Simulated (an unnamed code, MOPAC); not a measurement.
## Hexagonal BN, band gap

Reference value: 6.43 eV (measured, zero-temperature vibrational correction of 0.35 eV (computed, DFT) added back here, VBM→CBM, indirect; inputs from Hunt et al. (2020), arXiv:2003.06608).

```json
[
 {"level (code)": "PM3 semi-empirical Hartree-Fock (MOPAC)", "value (eV)": "7.41", "cell (Å³/atom)": "13.96", "error (eV)": "+0.98"},
 {"level (code)": "PBE (unnamed code)", "value (eV)": "4.24 (indirect)", "cell (Å³/atom)": "9.13", "error (eV)": "-2.19"},
 {"level (code)": "PBEsol-D3(BJ) (unnamed code)", "value (eV)": "4.08 (indirect)", "cell (Å³/atom)": "8.69", "error (eV)": "-2.35"},
 {"level (code)": "Hartree–Fock (unnamed code)", "value (eV)": "13.12 (indirect)", "cell (Å³/atom)": "9.13", "error (eV)": "+6.69"},
 {"level (code)": "G0W0@PBE (unnamed code)", "value (eV)": "6.04 (indirect)", "cell (Å³/atom)": "9.04", "error (eV)": "-0.39"}
]
```

Leaving aside PM3 semi-empirical Hartree-Fock (MOPAC) (doubt noted below): Closest of the ranked levels: G0W0@PBE (-0.39 eV). Among them Hartree–Fock (+6.69 eV) misses by most. Of the ranked levels only G0W0@PBE lands within 0.5 eV.

Density-functional gaps are differences of (generalised) Kohn–Sham levels of a static lattice; semilocal ones lie below quasiparticle gaps as a rule. Measured gaps hold zero-point and thermal shifts unless a correction is named.  PM3 semi-empirical Hartree-Fock (MOPAC): the cell has another shape than the first-principles one, perhaps another minimum in the same group. PM3 semi-empirical Hartree-Fock (MOPAC): the gap is read on the k mesh or supercell of the run alone and can be too large. PM3 semi-empirical Hartree-Fock (MOPAC): the cell moved over 20 % in volume from its start. PM3 semi-empirical Hartree-Fock (MOPAC): the method was fitted mainly to molecules. PM3 semi-empirical Hartree-Fock (MOPAC): gaps of these semi-empirical methods are Hartree–Fock-like level differences, and their formation enthalpies are fitted 298 K values. G0W0@PBE: the correction to the complete basis was taken at k points off the band edges. Values are at the measured cell; PM3 semi-empirical Hartree-Fock (MOPAC) at the level's own relaxed cell; PBEsol-D3(BJ) at the level's own relaxed cell. Cutoffs and k meshes differ between the levels. The unnamed code's density-functional and Hartree–Fock values are scalar-relativistic unless marked +SOC, with PAW data made under PBE.

Differences are worked out from the printed values.

The unnamed code is an electronic-structure program.
